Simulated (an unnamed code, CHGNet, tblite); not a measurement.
# Elastic constant C33 of 2H WS2: levels of theory against measurement

Reference value: 60 ± 5 GPa (measured, temperature not stated, not corrected to a static lattice; as tabulated in Björkman et al. (2012), arXiv:1206.3542).

```json
[
 {"level (code)": "GFN1-xTB (tblite)", "value (GPa)": "76.4", "cell (Å³/atom)": "17.30"},
 {"level (code)": "CHGNet-r²SCAN", "value (GPa)": "10.6", "cell (Å³/atom)": "19.66"},
 {"level (code)": "LDA (unnamed code)", "value (GPa)": "[?]", "cell (Å³/atom)": "17.16"},
 {"level (code)": "PBE (unnamed code)", "value (GPa)": "1.59", "cell (Å³/atom)": "21.83"},
 {"level (code)": "PBEsol (unnamed code)", "value (GPa)": "[?]", "cell (Å³/atom)": "18.13"},
 {"level (code)": "PBE-D3(BJ) (unnamed code)", "value (GPa)": "65.3", "cell (Å³/atom)": "17.43"},
 {"level (code)": "r²SCAN+rVV10 (unnamed code)", "value (GPa)": "48.7", "cell (Å³/atom)": "18.12"}
]
```

Some entries are withheld; supply them.


- LDA (unnamed code), value (GPa): 51.1
- PBEsol (unnamed code), value (GPa): 19.3

Differences against the reference: GFN1-xTB +27 %, CHGNet-r²SCAN -82 %, LDA -14.8 %, PBE -97 %, PBEsol -68 %, PBE-D3(BJ) +8.8 %, r²SCAN+rVV10 -18.8 %.

The reference's temperature isn't stated, so close values are not ranked against it. Off by more than 25 %, or 35 % on the side where a correction would as a rule narrow the miss (bounds picked here): PBE (-97 %), CHGNet-r²SCAN (-82 %), PBEsol (-68 %).

The reference isn't brought to a static lattice, while the calculations are for one, so the differences are not the levels' errors alone. A static lattice is as a rule stiffer than a warm one, by over a tenth in soft solids. The crystal itself was run without spin with LDA, PBE, PBEsol, PBE-D3(BJ), r²SCAN+rVV10; a magnetic state was not tried in these runs. Density-functional levels without +SOC have no spin–orbit coupling. GFN1-xTB: the method was fitted mainly to molecules. GFN1-xTB: the run uses a supercell at the zone centre in place of a k mesh. LDA: LDA has no dispersion term either, though it tends to give short spacings of layers, chains or molecules. PBE, PBEsol: the cell comes from a level without a dispersion term, which matters for the spacing of layers, chains or molecules. PBE-D3(BJ): the dispersion coefficients are held fixed in the derivatives. Each level is taken at its own relaxed cell. Cutoffs differ between the levels. The unnamed code's density-functional and Hartree–Fock values are scalar-relativistic unless marked +SOC, with PAW data made under PBE.

Machine-learned potentials (CHGNet-r²SCAN) are trained on DFT data: a solid inside that data is no test of them.

Differences are worked out from the printed values.
